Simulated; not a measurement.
# AlPH (sextet): trial inputs and their diagnosis

3 inputs are run for AlPH (sextet) as typed; the log has to tell whether the result can be used and what must change.

Program: an electronic-structure code, Gaussian basis. Level of theory: the settings change from run to run. These are calculated values, not measurements.

10 further runs of the same task are left out: 5 that didn't finish, 5 set aside as unsound or not needed.

**1. The system**

The geometry is a PBE0/def2-TZVP stationary point (not a proven minimum) of the parent state, kept for this charge and spin.

3 atoms, charge 0, spin multiplicity 6.

Atoms are counted from 1 here; the program's logs count them from 0.

Bond lengths: Al1–P2 2.386 Å, Al1–H3 1.614 Å. Angles: P2–Al1–H3 114.3°.

**2. Try 1**

File in.yaml:

```yaml
crystal:
  periodic: [false, false, false]
  atoms:
    - {symbol: Al, position_ang: [0.000000, -0.107696, 1.237712]}
    - {symbol: P, position_ang: [0.000000, 0.051009, -1.143237]}
    - {symbol: H, position_ang: [0.000000, 1.315423, 1.999097]}
basis:
  gaussian: {orbitals: 6-31G}
magnetization: {spin_polarized: false, initial_magnetization: 5}
correlation: {method: dmrg, electrons: all}
```

The run is started by

```console
$ dft run in.yaml --threads 1 --pin off --events-out ev --progress --plain --max-ram 2393MiB
```

The program printed:

```text
Error: YAML parse error: error: line 10 column 23: unknown variant `dmrg`, expected one of mp2, rpa, ccsd, ccsd_t, bccd, bccd_t, ccsdt, ccsdt_q, ccsdt_q_b, ccsdtq, fci, sc_nevpt2, fic_nevpt4_sd, fic_mrcisd_q, fic_mrcisd_q_relaxed
  --> <input>:10:23
   |
 8 |   gaussian: {orbitals: 6-31G}
 9 | magnetization: {spin_polarized: false, initial_magnetization: 5}
10 | correlation: {method: dmrg, electrons: all}
   |                       ^ unknown variant `dmrg`, expected one of mp2, rpa, ccsd, ccsd_t, bccd, bccd_t, ccsdt, ccsdt_q, ccsdt_q_b, ccsdtq, fci, sc_nevpt2, fic_nevpt4_sd, fic_mrcisd_q, fic_mrcisd_q_relaxed
```

Wall time 0.03 s (1 thread of Arm Neoverse V1, shared host).

**Diagnosis.** The run was refused. The method's name isn't one that the program knows. To mend it, name one from the list in the message.

**3. Try 2**

File in.yaml:

```yaml
crystal:
  periodic: [false, false, false]
  atoms:
    - {symbol: Al, position_ang: [0.000000, -0.107696, 1.237712]}
    - {symbol: P, position_ang: [0.000000, 0.051009, -1.143237]}
    - {symbol: H, position_ang: [0.000000, 1.315423, 1.999097]}
basis:
  gaussian: {orbitals: 6-31G, point_charges: [{charge: -1.00, position_ang: [4.843, 0.973, 0.992]}]}
magnetization: {spin_polarized: false, initial_magnetization: 5}
correlation: {method: mp4, electrons: outside_noble_gas}
```

Launched as before.

The program printed:

```text
Error: YAML parse error: error: line 10 column 23: unknown variant `mp4`, expected one of mp2, rpa, ccsd, ccsd_t, bccd, bccd_t, ccsdt, ccsdt_q, ccsdt_q_b, ccsdtq, fci, sc_nevpt2, fic_nevpt4_sd, fic_mrcisd_q, fic_mrcisd_q_relaxed
  --> <input>:10:23
   |
 8 |   gaussian: {orbitals: 6-31G, point_charges: [{charge: -1.00, position_ang: [4.843, 0.9…
 9 | magnetization: {spin_polarized: false, initial_magnetization: 5}
10 | correlation: {method: mp4, electrons: outside_noble_gas}
   |                       ^ unknown variant `mp4`, expected one of mp2, rpa, ccsd, ccsd_t, bccd, bccd_t, ccsdt, ccsdt_q, ccsdt_q_b, ccsdtq, fci, sc_nevpt2, fic_nevpt4_sd, fic_mrcisd_q, fic_mrcisd_q_relaxed
```

It took 0.03 s on 1 thread of Arm Neoverse V1, shared host.

What is wrong: The run was refused. The method's name isn't one that the program knows. Fix: name one from the list in the message.

**4. Try 3**

File in.yaml:

```yaml
crystal:
  periodic: [false, false, false]
  atoms:
    - {symbol: Al, position_ang: [0.000000, -0.107696, 1.237712]}
    - {symbol: P, position_ang: [0.000000, 0.051009, -1.143237]}
    - {symbol: H, position_ang: [0.000000, 1.315423, 1.999097]}
basis:
  gaussian: {orbitals: 6-31G, point_charges: [{charge: -1.00, position_ang: [4.597, 0.939, -0.276]}]}
magnetization: {spin_polarized: false, initial_magnetization: 5}
correlation: {active_space: {ras: {orbitals: [2, 5, 11], electrons: 6, max_holes: 2, max_particles: 2}, fixed_orbitals: true}}
output: {forces: true}
```

Launched as before.

The program printed:

```text
Functional definition: HF
  name "HF"
  cite "Fock, Z. Phys. 61, 126 (1930) doi:10.1007/BF01340294"
  parent pbe
  exchange = exact_x
  correlation = 0
310 factors; integrals over basis functions are off by at most 1.5e-4 eV
mean field evaluation 1: about -15863.5199 eV, gradient 9.0e0 eV
mean field evaluation 2: about -15863.5261 eV, gradient 9.0e0 eV
mean field evaluation 4: about -15864.7983 eV, gradient 1.8e0 eV
mean field evaluation 8: about -15864.9253 eV, gradient 1.9e-3 eV
mean field -15864.92530750 eV, -583.0252514181 hartree, gradient 1.0e-6 eV, S^2 8.750000; 0 other end points of the search recorded, 0 dependent functions left out
reference -15864.92530750 eV, -583.0252514181 hartree; 17, 12 occupied and 11, 16 virtual orbitals, 310 factors
Error: 6 electrons in 18 orbitals form no window around the highest filled level of the reference
```

It took 0.18 s on 1 thread of Arm Neoverse V1, shared host.

Diagnosis: The run stopped with an error. The electron count of the restricted space is wrong. To mend it, count the correlated electrons again.

**5. Summary**

```tsv
try	level	ended	cause	time
1	'dmrg'/6-31G	refused	the method's name isn't one that the program knows	0.03 s
2	'mp4'/6-31G	refused	the method's name isn't one that the program knows	0.03 s
3	CISD/6-31G	stopped by an error	the electron count of the restricted space is wrong	0.18 s
```

2 refused, 1 stopped by an error.
